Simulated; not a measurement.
# BSi (doublet): trial inputs and their diagnosis at distance Si1–B2 = 2.117 Å

2 inputs are run for BSi (doublet) as typed; the log has to tell whether the result can be used and what must change.

The runs use an electronic-structure code, Gaussian basis; the settings change from run to run.

13 further runs of the same task are left out: 3 for a known fault of the program, 9 that didn't finish, 1 set aside as unsound or not needed.

## (1) What is computed

The geometry derives from a PBE0/def2-TZVP stationary point (not a proven minimum). One bond is set to the value named and the two fragments are kept rigid.

2 atoms, charge 0, spin multiplicity 2.

Atoms are counted from 1 here; the program's logs count them from 0.

Bond lengths: Si1–B2 2.117 Å.

## (2) Attempt 1

The input, in.yaml:

```yaml
crystal:
  periodic: [false, false, false]
  atoms:
    - {symbol: Si, position_ang: [0.000000, 0.000000, 0.000000]}
    - {symbol: B, position_ang: [0.000000, 0.000000, 2.117000]}
basis:
  gaussian: {orbitals: def2-SVPD}
magnetization: {spin_polarized: false, initial_magnetization: 1}
correlation: {method: fic_mrcisd_q, electrons: valence, active_space: {window: {electrons: 3, orbitals: 3}, states: [{multiplicity: 2, weights: [1, 1]}], root: 2}}
```

The run is started by

```
$ dft run in.yaml --threads 1 --pin off --events-out ev --progress --plain --max-ram 2393MiB
```

Log:

```text
Error: the active space averages no state 2, counted from zero
```

It took 0.03 s on 1 thread of AMD EPYC 7B13, shared host.

Diagnosis: The run was refused. The root asked for lies beyond the states averaged. Fix: average more states or name a lower root.

## (3) Attempt 2

The input, in.yaml:

```yaml
crystal:
  periodic: [false, false, false]
  atoms:
    - {symbol: Si, position_ang: [0.000000, 0.000000, 0.000000]}
    - {symbol: B, position_ang: [0.000000, 0.000000, 2.117000]}
basis:
  gaussian: {orbitals: aug-cc-pVTZ}
magnetization: {spin_polarized: false, initial_magnetization: 1}
correlation: {method: ccsdtq, electrons: all}
scf: {lower_state_search: light}
```

Same command.

Log:

```text
Functional definition: HF
  name "HF"
  cite "Fock, Z. Phys. 61, 126 (1930) doi:10.1007/BF01340294"
  parent pbe
  exchange = exact_x
  correlation = 0
1071 factors; integrals over basis functions are off by at most 1.7e-7 eV
mean field evaluation 1: about -8526.8866 eV, gradient 5.7e0 eV
mean field evaluation 2: about -8526.8892 eV, gradient 5.7e0 eV
mean field evaluation 4: about -8527.1879 eV, gradient 1.6e0 eV
mean field evaluation 8: about -8527.2249 eV, gradient 3.6e-1 eV
mean field evaluation 16: about -8527.2309 eV, gradient 6.2e-2 eV
mean field evaluation 32: about -8528.3460 eV, gradient 4.0e-4 eV
mean field evaluation 64: about -8527.2327 eV, gradient 2.9e-5 eV
mean field evaluation 96: about -8523.7296 eV, gradient 2.1e1 eV
mean field evaluation 128: about -8526.7928 eV, gradient 1.1e1 eV
mean field evaluation 160: about -8528.1695 eV, gradient 2.6e0 eV
mean field evaluation 192: about -8527.2327 eV, gradient 7.4e-2 eV
mean field evaluation 224: about -8527.2327 eV, gradient 2.5e-4 eV
mean field evaluation 256: about -8528.2242 eV, gradient 2.1e-2 eV
mean field evaluation 288: about -8528.3460 eV, gradient 2.4e-3 eV
mean field evaluation 320: about -8521.2411 eV, gradient 7.4e-1 eV
mean field evaluation 352: about -8520.7206 eV, gradient 9.8e0 eV
mean field evaluation 384: about -8520.5436 eV, gradient 8.5e0 eV
mean field evaluation 416: about -8528.3458 eV, gradient 8.1e-2 eV
mean field evaluation 448: about -8528.2240 eV, gradient 7.4e-2 eV
mean field evaluation 480: about -8527.2327 eV, gradient 2.7e-3 eV
mean field evaluation 512: about -8525.0746 eV, gradient 1.9e-2 eV
mean field evaluation 544: about -8524.3229 eV, gradient 1.2e-2 eV
mean field evaluation 576: about -8528.2242 eV, gradient 1.8e-3 eV
mean field evaluation 608: about -8528.2126 eV, gradient 5.8e-1 eV
mean field evaluation 640: about -8527.2095 eV, gradient 5.4e-1 eV
mean field evaluation 672: about -8524.3229 eV, gradient 1.1e-2 eV
mean field evaluation 704: about -8525.0734 eV, gradient 1.7e-1 eV
mean field -8528.34595391 eV, -313.4109330857 hartree, gradient 2.3e-6 eV, S^2 0.750000; 13 other end points of the search recorded, 0 dependent functions left out
mean field evaluation 736: about -8528.4123 eV, gradient 5.5e-2 eV
mean field evaluation 768: about -8527.3112 eV, gradient 1.3e-1 eV
mean field evaluation 800: about -8529.4944 eV, gradient 1.3e-1 eV
mean field evaluation 832: about -8529.4897 eV, gradient 4.9e-1 eV
mean field evaluation 864: about -8527.8485 eV, gradient 3.3e0 eV
mean field evaluation 896: about -8529.3261 eV, gradient 4.6e-1 eV
mean field evaluation 928: about -8528.4123 eV, gradient 6.5e-6 eV
determinant -8528.34595391 eV, -313.4109330857 hartree, with singles and doubles -8535.14535297 eV, -313.6608063925 hartree
determinant -8528.22418139 eV, -313.4064580280 hartree, with singles and doubles -8535.28555353 eV, -313.6659586679 hartree
determinant -8527.23273446 eV, -313.3700230256 hartree, with singles and doubles -8534.96408719 eV, -313.6541449978 hartree
determinant -8525.07458355 eV, -313.2907124423 hartree, with singles and doubles -8532.23695751 eV, -313.5539248307 hartree
determinant -8528.34595391 eV, -313.4109330857 hartree, with singles and doubles -8535.05681943 eV, -313.6575528449 hartree
determinant -8528.22418139 eV, -313.4064580280 hartree, with singles and doubles -8535.20130852 eV, -313.6628627208 hartree
determinant -8527.23273446 eV, -313.3700230256 hartree, with singles and doubles -8534.85566692 eV, -313.6501606262 hartree
```

Run time: 99 s. Hardware: 1 thread of AMD EPYC 7B13, shared host.

Diagnosis: The run was cut at its time limit. The job is too large for the time given. Cure: a smaller basis or space, or a lower level; a longer limit helps only where the log shows it near its end.

## (4) How the runs ended

| attempt | level | ended | cause | time |
| --- | --- | --- | --- | --- |
| 1 | MRCISD+Q(3,3)/def2-SVPD | refused | the root asked for lies beyond the states averaged | 0.03 s |
| 2 | CCSDTQ on ROHF/aug-cc-pVTZ | cut at its time limit | the job is too large for the time given | 99 s |

1 refused, 1 cut at its time limit.
